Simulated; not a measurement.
**How far a parabola holds: energy against volume of rock-salt CaTe**

Results of PBE (plane waves, PAW) for rock-salt CaTe. Settings: plane-wave cutoff 520 eV, 10×10×10 k mesh, Fermi–Dirac smearing 0.01 eV, scalar-relativistic PAW data made under PBE. The cell has no free parameter but its volume, all volumes share cutoff and mesh, and the runs aren't spin-polarised. Energies are free energies at the run's smearing, counted from the lowest row; static lattice.

| V (Å³/atom) | E (meV/atom) |
|---|---|
| 30.703 | ? |
| 31.356 | 6.53 |
| 32.009 | 1.58 |
| 32.662 | 0.00 |
| 33.316 | 1.46 |
| 33.969 | 5.66 |

Question: Using a parabola, estimate the missing E at V = 30.703 from the other rows, showing the fit.

Answer: With u = V - 32.7, the rows have u = -1.3440, -0.6910, -0.0380, 0.6160, 1.2690. Least squares gives E = -0.009 - 0.0168·u + 3.5724·u². Residuals (row less fit): 0.063, -0.128, 0.003, 0.124, -0.063; standard error 0.141 (degrees of freedom: 2). The fitted curve has its minimum at V = 32.7, where E = -0.01. Its curvature is d²E/dV² = 2 × 3.5724 meV/Å⁶, so B = V0·d²E/dV² × 0.1602 = 37.4 GPa. At the withheld row, u = -1.9970, so E = -0.009 - 0.0168 × (-1.9970) + 3.5724 × (-1.9970)² = 14.271 meV/atom. The calculation gives 15.20 meV/atom, 0.929 meV/atom above the prediction (6.1 % of the range of E in the table). The row lies outside the fitted rows, so this is an extrapolation. From the scatter of the fitted rows alone, a prediction at this place has a standard error of 0.334 meV/atom, so the miss is 2.8 times that.

The residuals are curvature that a parabola lacks, not noise. A solid that stiffens under compression and softens on expansion lies above the parabola at the compressed end and under it at the expanded end, as this row does. A third-order Birch-Murnaghan fit to the whole scan has B0 = 37.2 GPa. Only scans are tabulated whose curvature falls smoothly with volume, and where the parabola meets the shown rows within 5 % of their range and misses the end by 0.1 meV or more.

Measured, for comparison: bulk modulus 41.8 GPa (temperature not stated, no zero-point or thermal correction; as tabulated in Roshan et al. (2021), arXiv:2110.13857). Computed less measured: bulk modulus -11 % (against room or unstated temperature, where such soft solids are markedly softer).

Spin–orbit coupling is not included.

The program is a quantum-chemistry and plane-wave code.
